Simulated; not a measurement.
Antifluorite Mg2Si, treated with r²SCAN (PAW).

Numerical settings: plane-wave cutoff 600 eV, 10×10×10 k mesh, scalar-relativistic PAW data made under PBE.

Computed at the level's own relaxed cell.

```xyz
3
Lattice="0.0000 3.1690 3.1690 3.1690 0.0000 3.1690 3.1690 3.1690 0.0000" Properties=species:S:1:pos:R:3 pbc="T T T"
Mg     1.5845     1.5845     1.5845
Mg     4.7535     4.7535     4.7535
Si     0.0000     0.0000     0.0000
```

Give the elastic tensor (Voigt notation, GPa, ions relaxed, in the Cartesian axes of the cell as printed).


```
  128.1    23.2    23.2     0.0     0.0     0.0
   23.2   128.1    23.2     0.0     0.0     0.0
   23.2    23.2   128.1     0.0     0.0     0.0
    0.0     0.0     0.0    50.3     0.0     0.0
    0.0     0.0     0.0     0.0    50.3     0.0
    0.0     0.0     0.0     0.0     0.0    50.3
```

Measured, for comparison: elastic constant C11 121 GPa, elastic constant C12 22 GPa, elastic constant C44 46 GPa (temperature not stated, not corrected to a static lattice; as tabulated in Råsander and Moram (2015), arXiv:1505.02379). Computed less measured: elastic constant C11 +6 %, elastic constant C12 +5 %, elastic constant C44 +9 %. A static lattice is as a rule a little smaller and stiffer than an uncorrected measurement, which can account for part of these differences.
